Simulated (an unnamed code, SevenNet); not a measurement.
TA phonon frequency at L of rock-salt NbC: levels of theory against measurement

Reference value: 133 cm⁻¹ (measured, temperature not stated, not corrected to a static lattice; as tabulated in Savrasov (1996), arXiv:cond-mat/9604125).

| level (code) | value (cm⁻¹) | cell (Å³/atom) |
|---|---|---|
| SevenNet-0 (SevenNet) | [?] | 11.43 |
| SevenNet-l3i5 (SevenNet) | 111 | 11.43 |
| LDA (unnamed code) | 122 | 10.85 |
| PBE (unnamed code) | 105 | 11.28 |
| PBEsol (unnamed code) | 119 | 11.01 |

Question: What belongs in the gaps?

Answer: 
- SevenNet-0 (SevenNet), value (cm⁻¹): 79

Differences against the reference: SevenNet-0 -41 %, SevenNet-l3i5 -16.5 %, LDA -8.3 %, PBE -21 %, PBEsol -10.5 %.

Closest of these to the reference: LDA (-8.3 %). Farthest off: SevenNet-0 (-41 %). Of these only LDA lands within 10 %. All 5 levels lie below the reference.

The measured value isn't corrected to a static lattice, so vibrations enter the comparison.  Each level is taken at its own relaxed cell. Cutoffs differ between the levels. The unnamed code's density-functional and Hartree–Fock values are scalar-relativistic unless marked +SOC, with PAW data made under PBE.

Machine-learned potentials (SevenNet-0, SevenNet-l3i5) are trained on DFT data, which may include these solids.

Differences are worked out from the printed values.

The unnamed code is a first-principles code.
